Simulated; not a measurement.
# CH2N (sextet): one geometry, many settings

Aim: run CH2N (sextet) at one geometry under a spread of methods and options, and see what each costs and gives.

Computed with an electronic-structure code, Gaussian basis. Level: the settings change from run to run.

29 further runs of the same task are left out: 10 that didn't finish, 19 set aside as unsound or not needed.

## 1. The system

The geometry is a PBE0/def2-TZVP stationary point (not a proven minimum) of the parent state, kept for this charge and spin.

4 atoms, charge 0, spin multiplicity 6.

Atoms are counted from 1 here; the program's logs count them from 0.

Bond lengths: N1–C2 1.483 Å, C2–H3 1.088 Å, C2–H4 1.088 Å. Angles: N1–C2–H3 115.8°, N1–C2–H4 115.8°, H3–C2–H4 117.5°.

## 2. CCSDTQ on ROHF/STO-3G

in.yaml reads:

```yaml
crystal:
  periodic: [false, false, false]
  atoms:
    - {symbol: N, position_ang: [-0.031501, 0.000001, 0.775533]}
    - {symbol: C, position_ang: [0.070814, -0.000001, -0.703585]}
    - {symbol: H, position_ang: [-0.203041, -0.930186, -1.196548]}
    - {symbol: H, position_ang: [-0.203042, 0.930183, -1.196550]}
basis:
  gaussian: {orbitals: STO-3G}
magnetization: {spin_polarized: false, initial_magnetization: 5}
correlation: {method: ccsdtq, electrons: valence}
```

Command:

```console
dft run in.yaml --threads 1 --pin off --events-out ev --progress --plain --max-ram 2393MiB
```

Log, cut to the lines that bear on the results:

```text
Functional definition: HF
  name "HF"
  cite "Fock, Z. Phys. 61, 126 (1930) doi:10.1007/BF01340294"
  parent pbe
[...]
186 factors; integrals over basis functions are off by at most 3.1e-8 eV
[...]
mean field -2497.33237920 eV, -91.7752721831 hartree, gradient 2.7e-6 eV, S^2 8.750000; 0 other end points of the search recorded, 0 dependent functions left out
[...]
2 core orbitals not correlated: weight in the atoms' cores, before any rotation towards them, 1.000 or more for the frozen orbitals, at most 0.000 for the correlated occupied ones
reference -2497.33237920 eV, -91.7752721831 hartree; 8, 3 occupied and 2, 7 virtual orbitals, 186 factors
second order -0.75903517 eV of doubles, -0.02943993 eV of singles
cycle   1  -1.05994352 eV  change   -2.7e-1 eV  update   4.1e-2
[...]
cycle  14  -1.25257991 eV  change   -3.7e-8 eV  update   1.2e-6
Total energy: -2498.58495911 eV, -91.8213036456 hartree
```

Wall time 13 s (1 thread of Arm Neoverse V2, shared host).

From the report: correlation -1.2526 eV; T1 0.011; largest double amplitude 0.05.

## 3. CCSDT(Q)/B on ROHF/6-31G

in.yaml: that of step 2 with these lines changed.

```diff
@@ -8,4 +8,5 @@
 basis:
-  gaussian: {orbitals: STO-3G}
+  gaussian: {orbitals: 6-31G}
 magnetization: {spin_polarized: false, initial_magnetization: 5}
-correlation: {method: ccsdtq, electrons: valence}
+hamiltonian: {pseudopotentials: {relativity: scalar}}
+correlation: {method: ccsdt_q_b, electrons: all}
```

Launched as before.

Log, cut to the lines that bear on the results:

```text
Functional definition: HF
  name "HF"
  cite "Fock, Z. Phys. 61, 126 (1930) doi:10.1007/BF01340294"
  parent pbe
[...]
522 factors; integrals over basis functions are off by at most 1.0e-7 eV
[...]
a density is far from that of the atoms, so the factors are made again for it
549 factors; integrals over basis functions are off by at most 4.9e-8 eV
[...]
mean field -2530.62341730 eV, -92.9986952675 hartree, gradient 9.9e-6 eV, S^2 8.750000; 8 other end points of the search recorded, 0 dependent functions left out
determinant -2530.62341730 eV, -92.9986952675 hartree, with singles and doubles -2534.10834611 eV, -93.1267640393 hartree
determinant -2528.98643819 eV, -92.9385373948 hartree, with singles and doubles -2532.79425319 eV, -93.0784720152 hartree
determinant -2527.85902456 eV, -92.8971057080 hartree, with singles and doubles -2531.54446436 eV, -93.0325431228 hartree
determinant -2527.47684301 eV, -92.8830607952 hartree, with singles and doubles -2531.67176123 eV, -93.0372211965 hartree
reference -2530.62341730 eV, -92.9986952675 hartree; 10, 5 occupied and 12, 17 virtual orbitals, 549 factors
second order -2.71206811 eV of doubles, -0.10988036 eV of singles
cycle   1  -3.27131296 eV  change   -4.5e-1 eV  update   5.3e-2
[...]
cycle  20  -3.56156151 eV  change    1.2e-6 eV  update   7.6e-7
perturbative correction -0.00330311 eV, -0.0001213872 hartree
Total energy: -2534.18828192 eV, -93.1297016260 hartree
Relativity: scalar
```

Run time: 6.5 s. Hardware: 1 thread of Arm Neoverse V2, shared host.

From the report: correlation -3.5649 eV; T1 0.022; largest double amplitude 0.05.

## 4. MP2 on ROHF/def2-SVP

in.yaml: that of step 3 with these lines changed.

```diff
@@ -8,5 +8,6 @@
 basis:
-  gaussian: {orbitals: 6-31G}
+  gaussian: {orbitals: def2-SVP}
 magnetization: {spin_polarized: false, initial_magnetization: 5}
-hamiltonian: {pseudopotentials: {relativity: scalar}}
-correlation: {method: ccsdt_q_b, electrons: all}
+correlation: {method: mp2, electrons: valence}
+accuracy: high
+output: {forces: true}
```

The command is unchanged.

Log, cut to the lines that bear on the results:

```text
Functional definition: HF
  name "HF"
  cite "Fock, Z. Phys. 61, 126 (1930) doi:10.1007/BF01340294"
  parent pbe
[...]
838 factors; integrals over basis functions are off by at most 3.1e-9 eV
[...]
mean field -2527.84329229 eV, -92.8965275581 hartree, gradient 1.6e-8 eV, S^2 8.750000; 9 other end points of the search recorded, 0 dependent functions left out
[...]
2 core orbitals not correlated: weight in the atoms' cores, before any rotation towards them, 1.000 or more for the frozen orbitals, at most 0.000 for the correlated occupied ones
reference -2527.84329229 eV, -92.8965275581 hartree; 8, 3 occupied and 28, 33 virtual orbitals, 838 factors
second order -5.17247110 eV of doubles, -0.14430285 eV of singles
[...]
Total energy: -2533.16006624 eV, -93.0919153968 hartree
Atom 0 at    -0.031501     0.000001     0.775533 Å, force    -0.565520     0.000017    15.078840 eV/Å
Atom 1 at     0.070814    -0.000001    -0.703585 Å, force     0.544559    -0.000014   -12.537396 eV/Å
Atom 2 at    -0.203041    -0.930186    -1.196548 Å, force     0.010481    -1.549603    -1.270720 eV/Å
Atom 3 at    -0.203042     0.930183    -1.196550 Å, force     0.010479     1.549600    -1.270724 eV/Å
Dipole moment:    -0.019413     0.000001     0.751864 e Å
```

Wall time 1.3 s (1 thread of Arm Neoverse V2, shared host).

## 5. CCSD(T)/cc-pVDZ

in.yaml reads:

```yaml
crystal:
  periodic: [false, false, false]
  atoms:
    - {symbol: N, position_ang: [-0.031501, 0.000001, 0.775533]}
    - {symbol: C, position_ang: [0.070814, -0.000001, -0.703585]}
    - {symbol: H, position_ang: [-0.203041, -0.930186, -1.196548]}
    - {symbol: H, position_ang: [-0.203042, 0.930183, -1.196550]}
basis:
  gaussian: {orbitals: cc-pVDZ, fitting: {mean_field: def2-universal-jkfit}}
magnetization: {spin_polarized: true, initial_magnetization: 5}
hamiltonian: {xc: {name: PBE}}
correlation: {method: ccsd_t, electrons: all}
scf: {lower_state_search: full}
```

Launched as before.

Log, cut to the lines that bear on the results:

```text
Functional definition: PBE
  name "PBE"
  cite "Perdew, Burke & Ernzerhof, Phys. Rev. Lett. 77, 3865 (1996) doi:10.1103/PhysRevLett.77.3865"
  parent pbe
[...]
188 factors; integrals over basis functions are off by at most 2.6e-1 eV
[...]
mean field -2540.31633339 eV, -93.3549033637 hartree, gradient 7.4e-6 eV, S^2 8.753157; 17 other end points of the search recorded, 0 dependent functions left out
reference -2529.71346407 eV, -92.9652551032 hartree; 10, 5 occupied and 28, 33 virtual orbitals, 188 factors
second order -5.89415599 eV of doubles, -0.48286572 eV of singles
cycle   1  -6.69536511 eV  change   -3.2e-1 eV  update   6.4e-2
[...]
cycle  14  -6.98234560 eV  change    1.5e-6 eV  update   7.9e-6
perturbative correction -0.19649172 eV, -0.0072209377 hartree
Total energy: -2536.89230140 eV, -93.2290725091 hartree
```

Wall time 5.5 s (1 thread of Arm Neoverse V2, shared host).

From the report: ⟨S²⟩ of the determinant 8.753 (pure sextet: 8.75); correlation -7.1788 eV; T1 0.042; largest double amplitude 0.04. The orbitals are Kohn-Sham ones, so correlation energy and T1 don't compare with those on Hartree-Fock orbitals.

## 6. CCSDT on UHF/cc-pVDZ

in.yaml: that of step 5 with these lines changed.

```diff
@@ -8,6 +8,5 @@
 basis:
-  gaussian: {orbitals: cc-pVDZ, fitting: {mean_field: def2-universal-jkfit}}
+  gaussian: {orbitals: cc-pVDZ}
 magnetization: {spin_polarized: true, initial_magnetization: 5}
-hamiltonian: {xc: {name: PBE}}
-correlation: {method: ccsd_t, electrons: all}
-scf: {lower_state_search: full}
+correlation: {method: ccsdt, electrons: valence, diis_vectors: 12}
+output: {forces: true}
```

The command is unchanged.

Log, cut to the lines that bear on the results:

```text
Functional definition: HF
  name "HF"
  cite "Fock, Z. Phys. 61, 126 (1930) doi:10.1007/BF01340294"
  parent pbe
[...]
705 factors; integrals over basis functions are off by at most 1.8e-7 eV
[...]
a density is far from that of the atoms, so the factors are made again for it
733 factors; integrals over basis functions are off by at most 1.1e-7 eV
[...]
mean field -2530.56412302 eV, -92.9965162432 hartree, gradient 2.5e-6 eV, S^2 8.761415; 11 other end points of the search recorded, 0 dependent functions left out
determinant -2530.56412302 eV, -92.9965162432 hartree, with singles and doubles -2536.62636583 eV, -93.2192995573 hartree
determinant -2529.69096910 eV, -92.9644284282 hartree, with singles and doubles -2535.91693883 eV, -93.1932285959 hartree
determinant -2528.73375716 eV, -92.9292515382 hartree, with singles and doubles -2534.77771752 eV, -93.1513629849 hartree
[...]
2 core orbitals not correlated: weight in the atoms' cores, before any rotation towards them, 1.000 or more for the frozen orbitals, at most 0.000 for the correlated occupied ones
reference -2530.56412302 eV, -92.9965162432 hartree; 8, 3 occupied and 28, 33 virtual orbitals, 733 factors
second order -5.13230096 eV of doubles, -0.00000000 eV of singles
cycle   1  -5.78157682 eV  change   -6.5e-1 eV  update   6.4e-2
[...]
cycle  24  -6.26788643 eV  change   -2.0e-7 eV  update   1.6e-7
[...]
Total energy: -2536.83200946 eV, -93.2268568211 hartree
Atom 0 at    -0.031501     0.000001     0.775533 Å, force    -0.495444     0.000014    12.228614 eV/Å
Atom 1 at     0.070814    -0.000001    -0.703585 Å, force     1.013536    -0.000010    -9.403214 eV/Å
Atom 2 at    -0.203041    -0.930186    -1.196548 Å, force    -0.259045    -2.669728    -1.412696 eV/Å
Atom 3 at    -0.203042     0.930183    -1.196550 Å, force    -0.259047     2.669724    -1.412703 eV/Å
Dipole moment:     0.002060     0.000001     0.758340 e Å
```

Wall time 1.7 min (1 thread of Arm Neoverse V2, shared host); peak memory 0.9 GiB.

From the report: ⟨S²⟩ of the determinant 8.761 (pure sextet: 8.75); correlation -6.2679 eV; T1 0.048; largest double amplitude 0.06.

## 7. All runs side by side

Where basis and cores are those of an earlier UCCSDT(Q)/cc-pVDZ run (-2536.8416 eV), and the state is the same kind, the miss against it is given.

```csv
level,correlated,functions,energy (eV),from UCCSDT(Q) (meV),time
CCSDTQ on ROHF/STO-3G,valence,12,-2498.5850,,13 s
CCSDT(Q)/B on ROHF/6-31G (relativity set),all,22,-2534.1883,,6.5 s
MP2 on ROHF/def2-SVP,valence,38,-2533.1601,,1.3 s
CCSD(T)/cc-pVDZ (on PBE orbitals),all,38,-2536.8923,,5.5 s
CCSDT on UHF/cc-pVDZ,valence,38,-2536.8320,9.5,1.7 min
```

## 8. What came out

| quantity | value |
| --- | --- |
| runs | 5 |
| quickest | MP2 on ROHF/def2-SVP, 1.3 s |
| slowest | CCSDT on UHF/cc-pVDZ, 1.7 min |

**Reading.** Total energies in different bases, with other cores or another treatment of relativity can't be set against each other. CCSDT on UHF/cc-pVDZ took 81 times as long as MP2 on ROHF/def2-SVP; the jobs differ in more than the method.
